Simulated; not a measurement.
With plane-wave PAW r²SCAN+D4, WS2 in the hexagonal phase (P6_3/mmc; W on 2c, S on 4f) relaxes to a = 3.172 Å, c = 12.552 Å. W has 6 nearest neighbours from 2.41 Å (trigonal prismatic); S has 3 nearest neighbours from 2.41 Å (trigonal pyramidal). Its formation energy from the elements is -0.93 eV/atom, with no fitted shifts.

It is gapped at this level: 1.18 eV (indirect). The valence maximum lies at Γ and the conduction minimum on the K–Γ line, 48 % of the way from K (6 equivalent valleys). HSE06 on the same cell gives 1.60 eV. Gap from r²SCAN+D4 with spin–orbit coupling: 1.12 eV. The electron mass is 0.51, 0.53, 0.59 mₑ (principal values). The hole mass is 0.64, 0.64, 0.74 mₑ (principal values).

The bulk modulus is 36.8 GPa. The relaxed-ion elastic constants in GPa are C11 = 253, C12 = 58.7, C13 = 8.6, C33 = 44.5, C44 = 14.3. The elastic constants imply a Debye temperature near 293 K. Perturbation theory gives ε∞ = 13.2 (xx = yy), 5.31 (zz). Letting the ions move raises it to ε0 = 13.2 (xx = yy), 5.32 (zz). Born charges are W -0.38, S +0.19 e. Without the LO–TO term the highest mode at Γ lies at 442 cm⁻¹. Bader charges are W +1.46, S -0.73 e.

Measured, for comparison: gap (eV) 1.35 [bulk 2H; room temperature; as given in Carlos M. O. Bastos, Rafael Besse, Juarez L. F. Da Silva et al., Physical Review Materials (2019), arXiv:1903.08112] against 1.18 (1.12 with spin–orbit coupling); HSE06 1.60; a (Å) 3.153 [room temperature; 300 K; as given in arXiv:1605.07067] against 3.172; c (Å) 12.323 [room temperature; 300 K; as given in arXiv:1605.07067] against 12.552. The calculation is for a static lattice.

Symmetry was held in the r²SCAN+D4 relaxation; of distortions, only those at the zone centre were tested. No spin polarisation was allowed. The references are the lowest solids computed at this level, not always the standard phases. Spin–orbit coupling is left out wherever it is not named.

Potentials: the later of the program's two PAW sets.
